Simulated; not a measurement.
BeH, multiplicity 2 (the spin of the measured ground state), most abundant isotopes (1.0078 and 9.0122 u). Constants from fifth-degree fits in 1/R to seven points on the lowest solution found; no spin–orbit coupling, no relativity up to Kr; ω_e x_e and α_e move by some per cent with the fit.

Cores are frozen in the correlated methods. CBS: X⁻³ extrapolation of the correlation energy, Hartree–Fock from the larger set.

Run with an electronic-structure code.

```csv
level,r_e (Å),ω_e (cm⁻¹),ω_e x_e (cm⁻¹),α_e (cm⁻¹)
PBE/def2-TZVPP,1.3625,1974.5,33.8,0.287
"CCSD(T)/CBS(aug-cc-pVQZ, aug-cc-pV5Z)",1.3456,2054.6,37.0,0.305
```

D_e from total energies of the atoms and the molecule: 2.37 eV at PBE/def2-TZVPP.

**Question.** Derive the rotational constants, the centrifugal constant, the fundamental, the zero-point energy and the force constant, and test the Morse rule for the well depth.

**Answer.** 
μ = 0.90646 u.
- PBE/def2-TZVPP: B_e = 16.8576/(μ r_e²) = 10.018 cm⁻¹; B₀ = B_e − α_e/2 = 9.8745 cm⁻¹; D = 4B_e³/ω_e² = 1.03e-03 cm⁻¹; fundamental ω_e − 2ω_e x_e = 1907 cm⁻¹; zero-point energy ω_e/2 − ω_e x_e/4 = 979 cm⁻¹; k = μ(2πcω_e)² = 208 N/m; a Morse well would hold ω_e²/(4ω_e x_e) = 3.58 eV against the computed D_e of 2.37 eV
- CCSD(T)/CBS(aug-cc-pVQZ, aug-cc-pV5Z): B_e = 16.8576/(μ r_e²) = 10.271 cm⁻¹; B₀ = B_e − α_e/2 = 10.118 cm⁻¹; D = 4B_e³/ω_e² = 1.03e-03 cm⁻¹; fundamental ω_e − 2ω_e x_e = 1981 cm⁻¹; zero-point energy ω_e/2 − ω_e x_e/4 = 1018 cm⁻¹; k = μ(2πcω_e)² = 225 N/m

Measured for the ground state: r_e 1.343 Å [NIST CCCBDB]; ω_e 2061.2 cm⁻¹ [Irikura, J. Phys. Chem. Ref. Data 36, 389 (2007)].
